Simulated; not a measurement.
# AlH2− (singlet): one geometry, many settings at a displaced geometry (v1)

Aim: run AlH2− (singlet) at one geometry under a spread of methods and options, and see what each costs and gives.

The runs use an electronic-structure code, Gaussian basis; the settings change from run to run.

9 further runs of the same task are left out: 4 that didn't finish, 5 set aside as unsound or not needed.

### Step 1. The system

The geometry is a PBE0/def2-TZVPD stationary point (not a proven minimum) with its atoms shifted at random (size 0.040 Å).

3 atoms, charge -1, spin multiplicity 1.

Atoms are counted from 1 here; the program's logs count them from 0.

Bond lengths: Al1–H2 1.694 Å, Al1–H3 1.689 Å. Angles: H2–Al1–H3 91.5°.

### Step 2. MRCISD+Q(relaxed)(4,4)/STO-3G

The input, in.yaml:

```yaml
crystal:
  periodic: [false, false, false]
  atoms:
    - {symbol: Al, position_ang: [-0.001609, -0.081988, 0.002257]}
    - {symbol: H, position_ang: [-0.002442, 1.067710, -1.241777]}
    - {symbol: H, position_ang: [0.045522, 1.127021, 1.181370]}
basis:
  gaussian: {orbitals: STO-3G}
total_charge: -1
correlation: {method: fic_mrcisd_q_relaxed, electrons: outside_noble_gas, active_space: {window: {electrons: 4, orbitals: 4}, states: [{multiplicity: 1, weights: [1, 1, 0.5]}], root: 0}}
scf: {lower_state_search: off}
```

On the command line:

```sh
> dft run in.yaml --threads 1 --pin off --events-out ev --progress --plain --max-ram 2393MiB
```

What it wrote:

```text
Functional definition: HF
  name "HF"
  cite "Fock, Z. Phys. 61, 126 (1930) doi:10.1007/BF01340294"
  parent pbe
  exchange = exact_x
  correlation = 0
these checks for a lower state are left out or cut short: stability, starts, cluster_reference, orbital_swaps, neighbouring_geometries, increment
162 factors; integrals over basis functions are off by at most 2.5e-8 eV
mean field evaluation 1: about -6525.1532 eV, gradient 1.1e1 eV
mean field evaluation 2: about -6525.1666 eV, gradient 1.1e1 eV
mean field evaluation 4: about -6525.9234 eV, gradient 4.8e-1 eV
mean field evaluation 8: about -6525.9239 eV, gradient 4.3e-6 eV
mean field -6525.92392745 eV, -239.8232809036 hartree, gradient 9.2e-7 eV, S^2 0.000000; 0 other end points of the search recorded, 0 dependent functions left out
reference -6525.92392745 eV, -239.8232809036 hartree; 8, 8 occupied and 3, 3 virtual orbitals, 162 factors
state -6526.44696880 eV, -239.8425023189 hartree
state -6521.32333397 eV, -239.6542122115 hartree
state -6517.45830560 eV, -239.5121750389 hartree
contracted CI cycle   1: correlation 0.00000000 eV, 0.0000000000 hartree, residual 4.43e0 eV
contracted CI cycle   2: correlation -0.63658715 eV, -0.0233941462 hartree, residual 1.11e0 eV
contracted CI cycle   3: correlation -0.67606963 eV, -0.0248451006 hartree, residual 3.52e-1 eV
contracted CI cycle   4: correlation -0.68018630 eV, -0.0249963857 hartree, residual 1.12e-1 eV
contracted CI cycle   5: correlation -0.68058906 eV, -0.0250111865 hartree, residual 3.47e-2 eV
contracted CI cycle   6: correlation -0.68062699 eV, -0.0250125806 hartree, residual 1.06e-2 eV
contracted CI cycle   7: correlation -0.68063037 eV, -0.0250127048 hartree, residual 3.97e-3 eV
contracted CI cycle   8: correlation -0.68063081 eV, -0.0250127208 hartree, residual 1.15e-3 eV
state -6526.44696880 eV, -239.8425023189 hartree; corrected -6527.14573384 eV, -239.8681814604 hartree
contracted CI cycle   1: correlation 0.00000000 eV, 0.0000000000 hartree, residual 4.74e0 eV
contracted CI cycle   2: correlation -0.78179240 eV, -0.0287303409 hartree, residual 1.18e0 eV
contracted CI cycle   3: correlation -0.83817036 eV, -0.0308021927 hartree, residual 4.35e-1 eV
contracted CI cycle   4: correlation -0.84503999 eV, -0.0310546469 hartree, residual 1.94e-1 eV
contracted CI cycle   5: correlation -0.84680562 eV, -0.0311195327 hartree, residual 1.10e-1 eV
contracted CI cycle   6: correlation -0.84732323 eV, -0.0311385542 hartree, residual 5.59e-2 eV
contracted CI cycle   7: correlation -0.84743726 eV, -0.0311427449 hartree, residual 1.78e-2 eV
contracted CI cycle   8: correlation -0.84744706 eV, -0.0311431051 hartree, residual 3.72e-3 eV
contracted CI cycle   9: correlation -0.84744749 eV, -0.0311431209 hartree, residual 6.74e-4 eV
state -6521.32333397 eV, -239.6542122115 hartree; corrected -6522.20427789 eV, -239.6865863035 hartree
contracted CI cycle   1: correlation 0.00000000 eV, 0.0000000000 hartree, residual 5.19e0 eV
contracted CI cycle   2: correlation -1.32100363 eV, -0.0485459881 hartree, residual 1.69e0 eV
contracted CI cycle   3: correlation -1.46450384 eV, -0.0538195233 hartree, residual 1.38e0 eV
contracted CI cycle   4: correlation -1.56733616 eV, -0.0575985415 hartree, residual 1.25e0 eV
contracted CI cycle   5: correlation -1.52069515 eV, -0.0558845160 hartree, residual 6.52e-1 eV
contracted CI cycle   6: correlation -1.53045718 eV, -0.0562432640 hartree, residual 3.06e-1 eV
contracted CI cycle   7: correlation -1.53373505 eV, -0.0563637233 hartree, residual 8.65e-2 eV
contracted CI cycle   8: correlation -1.53397819 eV, -0.0563726588 hartree, residual 4.04e-2 eV
contracted CI cycle   9: correlation -1.53414381 eV, -0.0563787450 hartree, residual 7.26e-2 eV
contracted CI cycle  10: correlation -1.53404140 eV, -0.0563749816 hartree, residual 1.86e-2 eV
contracted CI cycle  11: correlation -1.53405147 eV, -0.0563753518 hartree, residual 7.01e-3 eV
contracted CI cycle  12: correlation -1.53405302 eV, -0.0563754086 hartree, residual 2.17e-3 eV
contracted CI cycle  13: correlation -1.53405318 eV, -0.0563754146 hartree, residual 8.18e-4 eV
state -6517.45830560 eV, -239.5121750389 hartree; corrected -6519.24997183 eV, -239.5780175585 hartree
Total energy: -6527.14573384 eV, -239.8681814604 hartree
Checks for a lower state left out: stability, starts, cluster_reference, orbital_swaps, neighbouring_geometries, increment
```

It took 1.8 s on 1 thread of Intel Xeon at 2.50GHz, shared host.

From the report: 18 determinants; active occupations (of the averaged states) 1.78, 1.57, 0.61, 0.04.

### Step 3. BCCD/6-31++G**

The input, in.yaml:

```yaml
crystal:
  periodic: [false, false, false]
  atoms:
    - {symbol: Al, position_ang: [-0.001609, -0.081988, 0.002257]}
    - {symbol: H, position_ang: [-0.002442, 1.067710, -1.241777]}
    - {symbol: H, position_ang: [0.045522, 1.127021, 1.181370]}
basis:
  gaussian: {orbitals: "6-31++G**"}
total_charge: -1
magnetization: {spin_polarized: true, initial_magnetization: 0}
hamiltonian: {xc: {name: PBE}}
correlation: {method: bccd, electrons: valence}
scf: {omitted_lower_state_checks: [cluster_reference]}
```

Launched as before.

What it wrote:

```text
Functional definition: PBE
  name "PBE"
  cite "Perdew, Burke & Ernzerhof, Phys. Rev. Lett. 77, 3865 (1996) doi:10.1103/PhysRevLett.77.3865"
  parent pbe
  parameter kappa = 0.804
  parameter beta = 0.06672455060314922
  exchange = pbe_x(kappa = kappa, mu = beta*pi^2/3)
  correlation = pbe_c(beta = beta)
these checks for a lower state are left out or cut short: cluster_reference
295 factors; integrals over basis functions are off by at most 7.4e-4 eV
mean field evaluation 1: about -6623.6805 eV, gradient 7.7e0 eV
mean field evaluation 2: about -6623.6786 eV, gradient 7.7e0 eV
mean field evaluation 4: about -6624.1868 eV, gradient 8.4e-1 eV
mean field evaluation 8: about -6624.1961 eV, gradient 1.8e-3 eV
mean field evaluation 16: about -6622.9509 eV, gradient 3.0e0 eV
mean field evaluation 32: about -6623.7343 eV, gradient 4.0e0 eV
mean field evaluation 64: about -6619.5384 eV, gradient 9.8e0 eV
mean field -6624.19610823 eV, -243.4347169360 hartree, gradient 6.9e-7 eV, S^2 0.000000; 7 other end points of the search recorded, 0 dependent functions left out
5 core orbitals not correlated: weight in the atoms' cores, before any rotation towards them, 1.000 or more for the frozen orbitals, at most 0.000 for the correlated occupied ones
reference -6612.45934423 eV, -243.0033988146 hartree; 3, 3 occupied and 27, 27 virtual orbitals, 295 factors
second order -2.03523404 eV of doubles, -0.12879332 eV of singles
cycle   1  -2.52572701 eV  change   -3.6e-1 eV  update   6.2e-2
cycle   2  -2.68846964 eV  change   -1.6e-1 eV  update   2.5e-2
cycle   3  -2.70607014 eV  change   -1.8e-2 eV  update   9.0e-3
cycle   4  -2.70600944 eV  change    6.1e-5 eV  update   4.0e-3
cycle   5  -2.70532883 eV  change    6.8e-4 eV  update   1.5e-3
cycle   6  -2.70540395 eV  change   -7.5e-5 eV  update   4.9e-4
cycle   7  -2.70543613 eV  change   -3.2e-5 eV  update   1.4e-4
cycle   8  -2.70544560 eV  change   -9.5e-6 eV  update   3.8e-5
cycle   9  -2.70544021 eV  change    5.4e-6 eV  update   1.3e-5
cycle  10  -2.70543888 eV  change    1.3e-6 eV  update   4.6e-6
Total energy: -6615.16478311 eV, -243.1028218596 hartree
Checks for a lower state left out: cluster_reference
```

It took 16 s on 1 thread of Intel Xeon at 2.50GHz, shared host.

From the report: ⟨S²⟩ of the determinant 0.000 (pure singlet: 0.00); correlation -2.7054 eV; largest double amplitude 0.07.

### Step 4. CCSD/aug-cc-pVDZ

The input, in.yaml:

```yaml
crystal:
  periodic: [false, false, false]
  atoms:
    - {symbol: Al, position_ang: [-0.001609, -0.081988, 0.002257]}
    - {symbol: H, position_ang: [-0.002442, 1.067710, -1.241777]}
    - {symbol: H, position_ang: [0.045522, 1.127021, 1.181370]}
basis:
  gaussian: {orbitals: aug-cc-pVDZ}
total_charge: -1
magnetization: {spin_polarized: false}
hamiltonian: {xc: {name: B3LYP}}
correlation: {method: ccsd, electrons: all}
scf: {omitted_lower_state_checks: [cluster_reference]}
```

Launched as before.

What it wrote:

```text
Functional definition: B3LYP
  name "B3LYP"
  cite "Stephens, Devlin, Chabalowski & Frisch, J. Phys. Chem. 98, 11623 (1994) doi:10.1021/j100096a001"
  cite "Becke, Phys. Rev. A 38, 3098 (1988) doi:10.1103/PhysRevA.38.3098"
  cite "Lee, Yang & Parr, Phys. Rev. B 37, 785 (1988) doi:10.1103/PhysRevB.37.785"
  cite "Vosko, Wilk & Nusair, Can. J. Phys. 58, 1200 (1980) doi:10.1139/p80-159"
  parameter a0 = 0.2
  parameter ax = 0.72
  parameter ac = 0.81
  exchange = (1 - a0 - ax)*slater_x + ax*b88_x + a0*exact_x
  correlation = (1 - ac)*vwn_rpa_c + ac*lyp_c
these checks for a lower state are left out or cut short: cluster_reference
439 factors; integrals over basis functions are off by at most 5.2e-4 eV
mean field evaluation 1: about -6628.9108 eV, gradient 8.6e0 eV
mean field evaluation 2: about -6628.9095 eV, gradient 8.6e0 eV
mean field evaluation 4: about -6629.2532 eV, gradient 6.4e-1 eV
mean field evaluation 8: about -6629.2559 eV, gradient 1.8e-3 eV
mean field evaluation 16: about -6629.2559 eV, gradient 2.9e-6 eV
mean field -6629.25587825 eV, -243.6206600547 hartree, gradient 2.9e-6 eV, S^2 0.000000; 0 other end points of the search recorded, 0 dependent functions left out
reference -6612.92388564 eV, -243.0204703964 hartree; 8, 8 occupied and 37, 37 virtual orbitals, 439 factors
second order -2.59785385 eV of doubles, -0.13457892 eV of singles
cycle   1  -3.19201741 eV  change   -4.6e-1 eV  update   6.7e-2
cycle   2  -3.39223967 eV  change   -2.0e-1 eV  update   2.8e-2
cycle   3  -3.40419956 eV  change   -1.2e-2 eV  update   1.1e-2
cycle   4  -3.40595950 eV  change   -1.8e-3 eV  update   5.6e-3
cycle   5  -3.40614509 eV  change   -1.9e-4 eV  update   1.9e-3
cycle   6  -3.40593003 eV  change    2.2e-4 eV  update   7.1e-4
cycle   7  -3.40606484 eV  change   -1.3e-4 eV  update   2.5e-4
cycle   8  -3.40614866 eV  change   -8.4e-5 eV  update   7.8e-5
cycle   9  -3.40613669 eV  change    1.2e-5 eV  update   2.5e-5
cycle  10  -3.40612834 eV  change    8.3e-6 eV  update   7.1e-6
Total energy: -6616.33001398 eV, -243.1456433043 hartree
Checks for a lower state left out: cluster_reference
```

Wall time 4.8 s (1 thread of Intel Xeon at 2.50GHz, shared host).

From the report: correlation -3.4061 eV; T1 0.013; largest double amplitude 0.10. The orbitals are Kohn-Sham ones, so correlation energy and T1 don't compare with those on Hartree-Fock orbitals.

### Step 5. CCSD/cc-pVTZ

The input, in.yaml:

```yaml
crystal:
  periodic: [false, false, false]
  atoms:
    - {symbol: Al, position_ang: [-0.001609, -0.081988, 0.002257]}
    - {symbol: H, position_ang: [-0.002442, 1.067710, -1.241777]}
    - {symbol: H, position_ang: [0.045522, 1.127021, 1.181370]}
basis:
  gaussian: {orbitals: cc-pVTZ}
total_charge: -1
magnetization: {spin_polarized: false}
hamiltonian: {xc: {name: PBE}}
correlation: {method: ccsd, electrons: outside_noble_gas}
output: {forces: true}
```

Same command.

What it wrote:

```text
Functional definition: PBE
  name "PBE"
  cite "Perdew, Burke & Ernzerhof, Phys. Rev. Lett. 77, 3865 (1996) doi:10.1103/PhysRevLett.77.3865"
  parent pbe
  parameter kappa = 0.804
  parameter beta = 0.06672455060314922
  exchange = pbe_x(kappa = kappa, mu = beta*pi^2/3)
  correlation = pbe_c(beta = beta)
367 factors; integrals over basis functions are off by at most 9.1e-4 eV
mean field evaluation 1: about -6624.2160 eV, gradient 1.2e1 eV
mean field evaluation 2: about -6624.2068 eV, gradient 1.2e1 eV
mean field evaluation 4: about -6624.6636 eV, gradient 1.3e0 eV
mean field evaluation 8: about -6624.6730 eV, gradient 7.2e-3 eV
mean field evaluation 16: about -6624.6730 eV, gradient 3.8e-6 eV
mean field -6624.67296326 eV, -243.4522410353 hartree, gradient 3.7e-6 eV, S^2 0.000000; 1 other end points of the search recorded, 0 dependent functions left out
5 core orbitals not correlated: weight in the atoms' cores, before any rotation towards them, 1.000 or more for the frozen orbitals, at most 0.000 for the correlated occupied ones
reference -6612.92615278 eV, -243.0205537124 hartree; 3, 3 occupied and 54, 54 virtual orbitals, 367 factors
second order -2.74279951 eV of doubles, -0.14869711 eV of singles
cycle   1  -3.31655178 eV  change   -4.3e-1 eV  update   6.6e-2
cycle   2  -3.51808875 eV  change   -2.0e-1 eV  update   2.7e-2
cycle   3  -3.53299545 eV  change   -1.5e-2 eV  update   1.0e-2
cycle   4  -3.53571157 eV  change   -2.7e-3 eV  update   4.9e-3
cycle   5  -3.53464912 eV  change    1.1e-3 eV  update   1.5e-3
cycle   6  -3.53467394 eV  change   -2.5e-5 eV  update   4.3e-4
cycle   7  -3.53489656 eV  change   -2.2e-4 eV  update   1.4e-4
cycle   8  -3.53489102 eV  change    5.5e-6 eV  update   3.7e-5
cycle   9  -3.53487692 eV  change    1.4e-5 eV  update   1.0e-5
cycle  10  -3.53487994 eV  change   -3.0e-6 eV  update   3.4e-6
the calculation of the forces begins
Total energy: -6616.46103272 eV, -243.1504581541 hartree
Atom 0 at    -0.001609    -0.081988     0.002257 Å, force     0.000097     0.030437    -0.026771 eV/Å
Atom 1 at    -0.002442     1.067710    -1.241777 Å, force    -0.002663    -0.030759    -0.105829 eV/Å
Atom 2 at     0.045522     1.127021     1.181370 Å, force     0.002566     0.000321     0.132600 eV/Å
Dipole moment:     0.001420     0.069458     0.001033 e Å
```

Run time: 9 s. Hardware: 1 thread of Intel Xeon at 2.50GHz, shared host.

From the report: correlation -3.5349 eV; T1 0.023; largest double amplitude 0.11. The orbitals are Kohn-Sham ones, so correlation energy and T1 don't compare with those on Hartree-Fock orbitals.

### Step 6. All runs side by side

| level | correlated | functions | energy (eV) | time |
| --- | --- | --- | --- | --- |
| MRCISD+Q(relaxed)(4,4)/STO-3G (lowest root of an average) | outside noble gas | 11 | -6527.1457 | 1.8 s |
| BCCD/6-31++G** (on PBE orbitals) | valence | 35 | -6615.1648 | 16 s |
| CCSD/aug-cc-pVDZ (on B3LYP orbitals) | all | 45 | -6616.3300 | 4.8 s |
| CCSD/cc-pVTZ (on PBE orbitals) | outside noble gas | 62 | -6616.4610 | 9 s |

### Step 7. Outcome

| quantity | value |
| --- | --- |
| runs | 4 |
| quickest | MRCISD+Q(relaxed)(4,4)/STO-3G (lowest root of an average), 1.8 s |
| slowest | BCCD/6-31++G** (on PBE orbitals), 16 s |

Total energies in different bases, with other cores or another treatment of relativity can't be set against each other. BCCD/6-31++G** (on PBE orbitals) took 9 times as long as MRCISD+Q(relaxed)(4,4)/STO-3G (lowest root of an average); the jobs differ in more than the method.
